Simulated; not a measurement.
With PBEsol in a plane-wave PAW code, AlCo in the CsCl type structure (Pm-3m) relaxes to a = 2.822 Å. Against the elements it lies at -0.62 eV/atom, with no fitted shifts.

Electronic character: metallic (no gap). The magnetic state found is non-magnetic (starting moments vanished).

An equation-of-state fit gives a bulk modulus of 193 GPa. The relaxed-ion elastic constants in GPa are C11 = 304, C12 = 138, C44 = 153. The elastic constants imply a Debye temperature near 640 K. The highest mode at Γ lies at 340 cm^-1.

Measured, for comparison: a (Å) 2.861 [room temperature; as given in arXiv:1910.09660] against 2.822; B₀ (GPa) 162 [room temperature; as given in arXiv:1910.09660] against 193; ΔH_f (eV/atom) -0.54 [room temperature; 298 K; as given in Amanda Wang, Ryan Kingsbury, Matthew McDermott et al., Scientific Reports (2021), doi:10.1038/s41598-021-94550-5] against -0.62. The calculation is for a static lattice.

The PBEsol relaxation kept the symmetry of its start. The workflow began spin-polarised and lost its moments. As this level gives no gap, shear constants depend on the k-mesh and smearing (Fermi–Dirac, 0.1 eV here). As this level gives no gap, phonon frequencies hold no LO–TO term and depend on the k-mesh and smearing (Fermi–Dirac, 0.1 eV here). The references are the lowest solids computed at this level, not always the standard phases.

Potentials: the earlier of the program's two PAW sets. The files were generated under PBE; for other functionals the program regenerates the frozen cores, and for LDA and PBEsol the local potential too.
